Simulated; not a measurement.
**SbSI (Pnma, No. 62): band gap by level of theory**

The reference, 1.88 eV (measured, temperature not stated, no zero-point or thermal correction, indirect; as tabulated in Butler et al. (2014), arXiv:1412.6929), is not set against levels without spin–orbit coupling, which matters for this solid.

```
level (code)                                 value (eV)  cell (Å³/atom)
-------------------------------------------  ----------  --------------
LDA                                        ___           27.58
PBEsol                                    1.51           28.99
dielectric-dependent PBEsol hybrid        1.96           28.99
HSE06                                     2.36           32.87
PBE0                                      2.86           28.99
```

**Question.** What belongs in the gaps?

**Answer.** 
- LDA, value (eV): 1.44

Computed values are for a static lattice. Levels without +SOC have no spin–orbit coupling; where heavier elements are present it shifts gaps, mostly down, and can invert bands.  The dielectric-dependent PBEsol hybrid took an exact-exchange fraction of 0.091 (1/ε∞ as computed). LDA: LDA has no dispersion term either, though it tends to give short spacings of layers, chains or molecules. PBEsol, dielectric-dependent PBEsol hybrid, HSE06, PBE0: the cell comes from a level without a dispersion term, which matters for the spacing of layers, chains or molecules. Values are at the level's own relaxed cell; dielectric-dependent PBEsol hybrid at the PBEsol cell; PBE0 at the PBEsol cell. Cutoffs and k meshes differ between the levels. The program's density-functional and Hartree–Fock values are scalar-relativistic unless marked +SOC, with PAW data made under PBE.
